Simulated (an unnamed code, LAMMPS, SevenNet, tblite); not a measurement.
Ladder of methods for the elastic constant C12 of wurtzite CdS

Reference value: 50.4 GPa (measured, temperature not stated, no zero-point or thermal correction; as tabulated in Oses et al. (2018), arXiv:1811.08464).

| level (code) | value (GPa) | cell (Å³/atom) |
|---|---|---|
| ionic model fan2014 (rigid ions, LAMMPS) | 56.3 | 24.49 |
| ionic model grunwald2012 (rigid ions, LAMMPS) | 48.0 | 24.71 |
| Stillinger–Weber CdTeZnSeHgS0.sw (LAMMPS) | 34.4 | 24.83 |
| GFN1-xTB (tblite) | 36.9 | 27.19 |
| SevenNet-0 | 45.1 | 26.27 |
| LDA (unnamed code) | … | 23.85 |
| PBE (unnamed code) | … | 26.03 |
| PBEsol (unnamed code) | 52.3 | 24.71 |
| r²SCAN (unnamed code) | 51.8 | 25.40 |
| B3LYP (VWN-RPA form) (unnamed code) | … | 26.63 |
| PBE0 (unnamed code) | 50.5 | 25.44 |
| Hartree–Fock (unnamed code) | 45.0 | 27.52 |

Problem. What belongs in the gaps?

Solution. 
- LDA (unnamed code), value (GPa): 58.3
- PBE (unnamed code), value (GPa): 44.4
- B3LYP (VWN-RPA form) (unnamed code), value (GPa): 43.4

Differences against the reference: ionic model fan2014 +11.7 %, ionic model grunwald2012 -4.8 %, Stillinger–Weber CdTeZnSeHgS0.sw -32 %, GFN1-xTB -27 %, SevenNet-0 -10.5 %, LDA +15.7 %, PBE -11.9 %, PBEsol +3.8 %, r²SCAN +2.8 %, B3LYP (VWN-RPA form) -13.9 %, PBE0 +0.2 %, Hartree–Fock -10.7 %.

Leaving aside Stillinger–Weber CdTeZnSeHgS0.sw (doubt noted below): The reference's temperature isn't stated, so close values are not ranked against it. Off by more than 25 %, or 35 % on the side where a correction would as a rule narrow the miss (bounds picked here): GFN1-xTB (-27 %).

The reference isn't brought to a static lattice, while the calculations are for one, so the differences are not the levels' errors alone.  Stillinger–Weber CdTeZnSeHgS0.sw: the potential file covers more elements than this solid holds. GFN1-xTB: the method was fitted mainly to molecules. GFN1-xTB: the run uses a supercell at the zone centre in place of a k mesh. Each level is taken at its own relaxed cell. Cutoffs and k meshes differ between the levels. The unnamed code's density-functional and Hartree–Fock values are scalar-relativistic unless marked +SOC, with PAW data made under PBE.

Empirical potentials (Stillinger–Weber CdTeZnSeHgS0.sw, ionic model fan2014, ionic model grunwald2012) are fitted to chosen data: where that held the value shown, agreement is built in, and what lay outside the fit can be far off. Machine-learned potentials (SevenNet-0) are trained on DFT data: a solid inside that data is no test of them.

Differences are worked out from the printed values.
